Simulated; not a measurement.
**Question.** CdF2 (fluorite, Fm-3m) is relaxed with PBE in a plane-wave PAW code. What lattice parameters of the conventional cell result?

**Answer.** a = 5.481 Å.

**Question.** Is it a metal or does it have a gap at this level?

**Answer.** A gap of 2.92 eV, indirect.

Measured, for comparison: gap (eV) 7.80 [indirect W–Γ; temperature not stated; as given in Giancarlo Cappellini, Jürgen Furthmüller, Emiliano Cadelano et al., Physical Review B (2013), arXiv:1302.2571] against 2.92. The calculation is for a static lattice.

The cell was relaxed with PBE under the symmetry of its start; phonons on a q-mesh show no instability. Scalar-relativistic: spin–orbit coupling is off unless named, which matters more the heavier the elements.

Potentials: the later of the program's two PAW sets.
